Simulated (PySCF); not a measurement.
**S2F2 (Difluorodisulfane): levels of theory compared**

We compute a comparison of 6 runs (B3LYP/6-31G*, BHLYP/6-311+G**, CAM-B3LYP/6-311+G**, M06-2X/6-311+G**, r2SCAN/6-311+G**, wB97X/6-311+G**) of S2F2 (Difluorodisulfane). The job is set up through a Python script.

The calculation is run with PySCF 2.14.0.

2 further runs of the same task are left out: 2 set aside as unsound or not needed.

**1. The system as given**

S2F2 has 4 atoms, charge 0, and is taken as a singlet. As SMILES, `FSSF`. The S3–F4 distance was set to 3.050 Å, away from the relaxed value. At this shape a bond of the SMILES string is far longer than usual.

Bond lengths: F1–S2 1.695 Å, S2–S3 1.921 Å. Angles: F1–S2–S3 106.1°.

**2. The energy at B3LYP/6-31G(d) (spherical functions) (run 1)**

job.py

```python
from pyscf import gto, dft

mol = gto.M(
    atom='F -1.931592 -0.240305 -1.977511; S -0.583402 0.786875 -1.973311; S 0.931328 -0.322145 -1.567451; F 1.210900 -0.280260 1.469320',
    verbose=3,
    basis='6-31g*',
    spin=0,
    max_memory=1860,
)

myscf = dft.RKS(mol)
myscf.xc = 'b3lyp'
myscf.conv_tol = 1e-10
myscf.grids.level = 5
myscf.kernel()
if not myscf.converged:
    myscf = myscf.newton().run(myscf.mo_coeff, myscf.mo_occ)

e_final = myscf.e_tot
print('Final energy', e_final)
```

On the command line:

```console
$ OMP_NUM_THREADS=1 python job.py
```

Log:

```text
converged SCF energy = -995.870994359361
Final energy -995.8709943593608
```

It took 18 s on 1 thread of Arm Neoverse V1, shared host; peak memory 0.34 GiB.

**3. A single-point energy at BHLYP/6-311+G(d,p) (run 2)**

calc.py

```python
from pyscf import gto, dft

mol = gto.M(
    atom='''
F       -1.931592      -0.240305      -1.977511
S       -0.583402       0.786875      -1.973311
S        0.931328      -0.322145      -1.567451
F        1.210900      -0.280260       1.469320
''',
    verbose=4,
    basis='6-311+g**',
    charge=0,
    max_memory=1860,
)

mf = dft.RKS(mol, xc='bhandhlyp')
mf.conv_tol = 1e-10
mf.grids.level = 5
mf.kernel()
if not mf.converged:
    mf = mf.newton().run(mf.mo_coeff, mf.mo_occ)

e_tot = mf.e_tot
print('E(%s) = %.9f' % ('BHLYP', e_tot))
```

On the command line:

```console
$ OMP_NUM_THREADS=1 python calc.py
```

Log:

```text
PySCF version 2.14.0

[INPUT] num. atoms = 4
[INPUT] num. electrons = 50
[INPUT] charge = 0
[INPUT] spin (= nelec alpha-beta = 2S) = 0
[INPUT] symmetry False subgroup None
[INPUT] Mole.unit = angstrom
[INPUT] Symbol           X                Y                Z      unit          X                Y                Z       unit  Magmom
[INPUT]  1 F     -1.931592000000  -0.240305000000  -1.977511000000 AA   -3.650179864401  -0.454110636364  -3.736954198315 Bohr   0.0
[INPUT]  2 S     -0.583402000000   0.786875000000  -1.973311000000 AA   -1.102470000524   1.486978244267  -3.729017348592 Bohr   0.0
[INPUT]  3 S      0.931328000000  -0.322145000000  -1.567451000000 AA    1.759954852139  -0.608765822398  -2.962053103676 Bohr   0.0
[INPUT]  4 F      1.210900000000  -0.280260000000   1.469320000000 AA    2.288269364236  -0.529614643671   2.776612389346 Bohr   0.0

nuclear repulsion = 194.928561647931
number of shells = 48
number of NR pGTOs = 168
number of NR cGTOs = 104
basis = 6-311+g**
ecp = {}

[... 71 lines left out ...]
converged SCF energy = -995.867237956528
E(BHLYP) = -995.867237957
```

It took 26 s on 1 thread of Arm Neoverse V1, shared host; peak memory 0.54 GiB.

Runs 3 to 4 aren't shown in full; the table further down has their settings and results.

**4. A single-point energy at r2SCAN/6-311+G(d,p) (run 5)**

job.py

```python
from pyscf import gto, dft

molecule = gto.M(
    atom='F -1.931592 -0.240305 -1.977511; S -0.583402 0.786875 -1.973311; S 0.931328 -0.322145 -1.567451; F 1.210900 -0.280260 1.469320',
    max_memory=1860,
    verbose=4,
    spin=0,
    charge=0,
    basis='6-311+g**',
)

mf = dft.RKS(molecule)
mf.xc = 'r2scan'
mf.conv_tol = 1e-10
mf.grids.level = 5
mf.kernel()
if not mf.converged:
    mf = mf.newton().run(mf.mo_coeff, mf.mo_occ)

energy = mf.e_tot
print('E(%s) = %.9f' % ('R2SCAN', energy))
```

On the command line:

```console
$ OMP_NUM_THREADS=1 python job.py
```

Log:

```text
PySCF version 2.14.0

[INPUT] num. atoms = 4
[INPUT] num. electrons = 50
[INPUT] charge = 0
[INPUT] spin (= nelec alpha-beta = 2S) = 0
[INPUT] symmetry False subgroup None
[INPUT] Mole.unit = angstrom
[INPUT] Symbol           X                Y                Z      unit          X                Y                Z       unit  Magmom
[INPUT]  1 F     -1.931592000000  -0.240305000000  -1.977511000000 AA   -3.650179864401  -0.454110636364  -3.736954198315 Bohr   0.0
[INPUT]  2 S     -0.583402000000   0.786875000000  -1.973311000000 AA   -1.102470000524   1.486978244267  -3.729017348592 Bohr   0.0
[INPUT]  3 S      0.931328000000  -0.322145000000  -1.567451000000 AA    1.759954852139  -0.608765822398  -2.962053103676 Bohr   0.0
[INPUT]  4 F      1.210900000000  -0.280260000000   1.469320000000 AA    2.288269364236  -0.529614643671   2.776612389346 Bohr   0.0

nuclear repulsion = 194.928561647931
number of shells = 48
number of NR pGTOs = 168
number of NR cGTOs = 104
basis = 6-311+g**
ecp = {}

[... 51 lines left out ...]
WARN: HOMO -0.251086959513177 == LUMO -0.250515018476147
[... 13 lines left out ...]
WARN: HOMO -0.249615957788709 == LUMO -0.248705720248179
[... 7 lines left out ...]
WARN: HOMO -0.25693144487068 == LUMO -0.256396836018904
[... 3 lines left out ...]
WARN: HOMO -0.255663429785143 == LUMO -0.25517286467243
[... 3 lines left out ...]
WARN: HOMO -0.250787008861966 == LUMO -0.250015943787203
[... 44 lines left out ...]
SCF not converged.
SCF energy = -995.870355829529
[... 25 lines left out ...]
becke partition: Becke, JCP 88, 2547 (1988); DOI:10.1063/1.454033
pruning grids: <function nwchem_prune>
grids dens level: 5
symmetrized grids: False
atomic radii adjust function: <function treutler_atomic_radii_adjust>
small_rho_cutoff = 0
******** <class 'pyscf.dft.rks.RKS'> Newton solver flags ********
SCF tol = 1e-10
conv_tol_grad = None
max. SCF cycles = 50
direct_scf = True
direct_scf_tol = 1e-13
max_cycle_inner = 12
max_stepsize = 0.05
ah_start_tol = 1e+09
ah_level_shift = 0
ah_conv_tol = 1e-12
ah_lindep = 1e-14
ah_start_cycle = 1
ah_max_cycle = 40
ah_grad_trust_region = 2.5
kf_interval = 4
kf_trust_region = 5
canonicalization = True
Set conv_tol_grad to 1e-05
  HOMO = -0.266512861346012  LUMO = -0.25793786768693  gap/eV = 0.23334
Initial guess E= -995.870355829529  |g|= 0.00017577
macro= 0  E= -995.870355838535  delta_E= -9.00536e-09  |g|= 0.00017577  1 KF 4 JK
macro= 1  E= -995.870355838529  delta_E= 5.45697e-12  |g|= 3.91795e-06  1 KF 2 JK
Canonicalize SCF orbitals
macro X = 2  E=-995.870355838529  |g|= 3.91795e-06  total 3 KF 9 JK
converged SCF energy = -995.870355838529
E(R2SCAN) = -995.870355839
```

Wall time 2.1 min (1 thread of Arm Neoverse V1, shared host); peak memory 0.76 GiB.

**5. A single-point energy at wB97X/6-311+G(d,p) (run 6)**

mol.xyz

```xyz
4

F     -1.931592    -0.240305    -1.977511
S     -0.583402     0.786875    -1.973311
S      0.931328    -0.322145    -1.567451
F      1.210900    -0.280260     1.469320
```

run.py

```python
from pyscf import gto, dft

mol = gto.Mole()
mol.atom = 'mol.xyz'
mol.charge = 0
mol.verbose = 3
mol.max_memory = 1860
mol.basis = '6-311+g**'
mol.build()

calc0 = dft.RKS(mol)
calc0.xc = 'wb97x'
calc0.conv_tol = 1e-10
calc0.grids.level = 5
calc0.kernel()
if not calc0.converged:
    calc0 = calc0.newton().run(calc0.mo_coeff, calc0.mo_occ)

e_final = calc0.e_tot
print('E = %.10f Eh' % e_final)
```

On the command line:

```console
$ OMP_NUM_THREADS=1 python run.py
```

Log:

```text
converged SCF energy = -995.904732706039
E = -995.9047327060 Eh
```

It took 45 s on 1 thread of Arm Neoverse V1, shared host; peak memory 0.53 GiB.

**6. Overview of the runs**

| run | level | energy (Eh) | dipole moment (D) | HOMO energy (eV) | LUMO energy (eV) | wall time |
| --- | --- | --- | --- | --- | --- | --- |
| 1 | B3LYP/6-31G* (spherical functions) | -995.870994 | 5.48 | -7.73 | -5.96 | 18 s |
| 2 | BHLYP/6-311+G** | -995.867238 | 7.97 | -9.33 | -5.99 | 26 s |
| 3 | CAM-B3LYP/6-311+G** | -995.949314 | 7.73 | -9.56 | -5.72 | 41 s |
| 4 | M06-2X/6-311+G** | -995.852925 | 7.81 | -9.35 | -5.94 | 57 s |
| 5 | r2SCAN/6-311+G** | -995.870356 | 6.65 | -7.25 | -7.02 | 2.1 min |
| 6 | wB97X/6-311+G** | -995.904733 | 8.00 | -10.31 | -4.91 | 45 s |

**7. Results**

| quantity | value |
| --- | --- |
| run 6: total energy | -995.90473 Eh |
| run 6: dipole moment | 8.00 D |
| run 6: HOMO energy | -10.31 eV |
| run 6: LUMO energy | -4.91 eV |
| run 6: HOMO–LUMO gap | 5.40 eV |

The dipole moment (its size) runs from 5.48 D (B3LYP/6-31G*) to 8.00 D (wB97X/6-311+G**). The two ends differ in method and basis. The HOMO–LUMO gap runs from 0.23 eV (r2SCAN/6-311+G**) to 5.40 eV (wB97X/6-311+G**). Totals of different functionals can't be ranked against each other. In runs 1, 2, 3, 4, 5, 6 a closed-shell determinant meets a far-stretched bond, which it describes badly. All runs together took 5.2 min, the longest 2.1 min.
